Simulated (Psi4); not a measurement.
**HNC (hydrogen isocyanide): B3LYP/6-31G(d) (Cartesian functions)**

What is the vertical ionisation energy of HNC (hydrogen isocyanide) at B3LYP/6-31G* (Cartesian functions)? Input form: a Python script.

Program for the calculation: Psi4 1.11.

**Experimental background.**

From NIST CCCBDB, for the gas: dipole moment 3.05 D.

The runs below are set against these values where they give the same quantity.

## Step 1: The system as given

The species is HNC (3 atoms), meant as a singlet with charge 0. SMILES: `[C-]#[NH+]`. Geometry: relaxed at PBE0-D4/def2-TZVP.

Bond lengths: C1–N2 1.163 Å, N2–H3 0.997 Å. Angles: C1–N2–H3 180.0°.

## Step 2: Energy and forces at B3LYP/6-31G(d) (Cartesian functions)

chn.py

```python
import psi4

psi4.set_memory(1600000000)
psi4.set_num_threads(1)
psi4.core.set_output_file('chn.out', False)

geom = psi4.geometry("""
0 1
C     -0.623470     0.883520    -0.241540
N      0.031410    -0.044070     0.012200
H      0.592060    -0.839450     0.229340
units angstrom
symmetry c1
no_reorient
no_com
""")

options = {'reference': 'rks', 'puream': False, 'e_convergence': 1e-09, 'd_convergence': 1e-08, 'scf_type': 'pk', 'dft_radial_points': 99, 'dft_spherical_points': 590}
psi4.set_options(options)

E, wfn = psi4.gradient('b3lyp/6-31G*', return_wfn=True)
psi4.oeprop(wfn, 'MULLIKEN_CHARGES', 'DIPOLE', 'QUADRUPOLE', title='B3LYP')
print('gradient / Eh bohr^-1')
print(E.np.round(6))
print(f'energy = {wfn.energy():.10f} Eh')
```

Run with:

```bash
$ python chn.py
```

chn.out:

```text
[...]
  Running in c1 symmetry.
[...]
  Nuclear repulsion =   24.287414571477516
[...]
  Multiplicity = 1
[...]
  Nalpha       = 7
  Nbeta        = 7
[...]
    Number of basis functions: 32
[...]
   @RKS iter   1:   -93.29096323161423   -3.69870e-01   1.49504e-02 DIIS/ADIIS
[...]
   @RKS iter   9:   -93.39573903746489   -4.40536e-13   6.62651e-09 DIIS
[...]
    Orbital Energies [Eh]
    ---------------------
    Doubly Occupied:
       1A    -14.376350     2A    -10.230592     3A     -0.946789
       4A     -0.666748     5A     -0.373766     6A     -0.373765
       7A     -0.309770
[...]
  @RKS Final Energy:   -93.39573903746489
   => Energetics <=
    Nuclear Repulsion Energy =             24.2874145714775160
    One-Electron Energy =                -173.4716677478589304
    Two-Electron Energy =                  65.9867570953911979
    DFT Exchange-Correlation Energy =     -10.1982429564746742
    Empirical Dispersion Energy =           0.0000000000000000
    VV10 Nonlocal Energy =                  0.0000000000000000
    Total Energy =                        -93.3957390374648924
[...]
  -Total Gradient:
     Atom            X                  Y                   Z
    ------   -----------------  -----------------  -----------------
       1        0.016764166090    -0.023759680115     0.006494420638
       2       -0.015102706985     0.021419503982    -0.005849735166
       3       -0.001661127624     0.002339712731    -0.000644556601
[...]
 Multipole Moments:
 ------------------------------------------------------------------------------------
     Multipole            Electronic (a.u.)      Nuclear  (a.u.)        Total (a.u.)
 ------------------------------------------------------------------------------------
 L = 1.  Multiply by 2.5417464519 to convert [e a0] to [Debye]
 Dipole X            :          6.1927302           -5.5348000            0.6579302
 Dipole Y            :         -8.7813077            7.8483727           -0.9329350
 Dipole Z            :          2.3987433           -2.1438943            0.2548490
 Magnitude           :                                                    1.1696956
 L = 2.  Multiply by 1.3450342976 to convert [e a0^2] to [Debye ang]
 Quadrupole XX       :        -18.3054081            9.6052009           -8.7002072
 Quadrupole XY       :         13.8396621          -13.6121268            0.2275353
[...]
  Mulliken Charges: (a.u.)
   Center  Symbol    Alpha    Beta     Spin     Total
       1     C     2.97633  2.97633  0.00000  0.04735
       2     N     3.70480  3.70480  0.00000 -0.40960
       3     H     0.31888  0.31888  0.00000  0.36225
   Total alpha =  7.00000, Total beta =  7.00000, Total charge = -0.00000
```

On the terminal:

```text
gradient / Eh bohr^-1
[[ 0.016764 -0.02376   0.006494]
 [-0.015103  0.02142  -0.00585 ]
 [-0.001661  0.00234  -0.000645]]
energy = -93.3957390375 Eh
```

It took 5.7 s on 1 thread of Intel Xeon at 2.70GHz, shared host; peak memory 0.37 GiB.

## Step 3: The doublet cation, same level

run.py

```python
import psi4

psi4.set_memory(1600000000)
psi4.set_num_threads(1)
psi4.core.set_output_file('psi4.out', False)

molecule = psi4.geometry("""
1 2
C     -1.17818755     1.66961083    -0.45644445
N      0.05935630    -0.08328023     0.02305466
H      1.11883125    -1.58633060     0.43338979
units bohr
symmetry c1
""")

psi4.set_options({
    'basis': '6-31G*',
    'reference': 'uks',
    'puream': False,
    'e_convergence': 1e-09,
    'd_convergence': 1e-08,
    'scf_type': 'pk',
    'dft_radial_points': 99,
    'dft_spherical_points': 590,
    'maxiter': 100,
})

energy_value, wavefunction = psi4.gradient('b3lyp', molecule=molecule, return_wfn=True)
print('gradient / Eh bohr^-1')
print(energy_value.np.round(6))
print(f'energy = {wavefunction.energy():.10f} Eh')
```

Run with:

```bash
$ python run.py
```

psi4.out:

```text
[...]
  Running in c1 symmetry.
[...]
  Nuclear repulsion =   24.287414512054756
[...]
  Multiplicity = 2
[...]
  Nalpha       = 7
  Nbeta        = 6
[...]
    Number of basis functions: 32
[...]
   @UKS iter   1:   -92.84857260591046    7.25205e-02   1.56570e-02 ADIIS/DIIS
[...]
   @UKS iter  11:   -92.95459788118073   -1.90425e-12   5.93247e-09 DIIS
[...]
   @S^2 Observed:                7.783006460E-01
[...]
    Orbital Energies [Eh]
    ---------------------
    Alpha Occupied:
       1A    -14.760965     2A    -10.707788     3A     -1.311585
       4A     -1.003786     5A     -0.795855     6A     -0.733774
       7A     -0.733774
    Alpha Virtual:
       8A     -0.352671     9A     -0.352671    10A     -0.179263
      11A      0.034443    12A      0.201395    13A      0.212389
      14A      0.212389    15A      0.242652    16A      0.424306
      17A      0.424306    18A      0.600857    19A      0.849033
      20A      1.116781    21A      1.118598    22A      1.118747
      23A      1.127462    24A      1.127462    25A      1.560072
[...]
  @UKS Final Energy:   -92.95459788118073
   => Energetics <=
    Nuclear Repulsion Energy =             24.2874145120547560
    One-Electron Energy =                -168.1093417058957016
    Two-Electron Energy =                  60.7706440594162203
    DFT Exchange-Correlation Energy =      -9.9033147467560152
    Empirical Dispersion Energy =           0.0000000000000000
    VV10 Nonlocal Energy =                  0.0000000000000000
    Total Energy =                        -92.9545978811807316
[...]
 Multipole Moments:
 ------------------------------------------------------------------------------------
     Multipole            Electronic (a.u.)      Nuclear  (a.u.)        Total (a.u.)
 ------------------------------------------------------------------------------------
 L = 1.  Multiply by 2.5417464519 to convert [e a0] to [Debye]
 Dipole X            :         -0.7089408            0.8312849            0.1223442
 Dipole Y            :          0.9420024           -1.1052905           -0.1632881
 Dipole Z            :         -0.0000000           -0.0000000           -0.0000000
 Magnitude           :                                                    0.2040370
[...]
  -Total Gradient:
     Atom            X                  Y                   Z
    ------   -----------------  -----------------  -----------------
       1       -0.034085045879     0.045252829458    -0.000000000001
       2        0.048977985475    -0.065044481334     0.000000000001
       3       -0.014892527205     0.019791111470     0.000000000000
[...]
```

The script printed:

```text
gradient / Eh bohr^-1
[[-0.034085  0.045253 -0.      ]
 [ 0.048978 -0.065044  0.      ]
 [-0.014893  0.019791  0.      ]]
energy = -92.9545978812 Eh
```

Wall time 8.1 s (1 thread of Intel Xeon at 2.70GHz, shared host); peak memory 0.36 GiB.

## Step 4: Outcome

At B3LYP/6-31G* (Cartesian functions):

| quantity | value |
| --- | --- |
| singlet HNC: total energy | -93.39574 Eh |
| singlet HNC: dipole moment | 2.97 D |
| singlet HNC: HOMO energy | -8.43 eV |
| singlet HNC: LUMO energy | 0.85 eV |
| singlet HNC: HOMO–LUMO gap | 9.28 eV |
| singlet HNC: largest force on an atom | 1.532 eV/Å |
| doublet cation: total energy | -92.95460 Eh |
| doublet cation: HOMO energy (highest over α and β) | -19.76 eV |
| doublet cation: LUMO energy (lowest over α and β) | -15.19 eV |
| doublet cation: ⟨S²⟩ | 0.778 |
| doublet cation: largest force on an atom | 4.187 eV/Å |
| vertical ionisation energy (to the doublet cation) | 12.004 eV |

**Reading.** The vertical ionisation energy comes to 12.00 eV (1158 kJ/mol). The largest force (singlet HNC) is 1.53 eV/Å: the shape isn't a stationary point for this species at this level. The negative HOMO energy of the first species, 8.43 eV, lies 3.57 eV below that difference. At B3LYP/6-31G*: Experiment gives 3.05 D for the dipole moment (NIST CCCBDB), so the computed value is 0.08 D (2.5 %) too low.
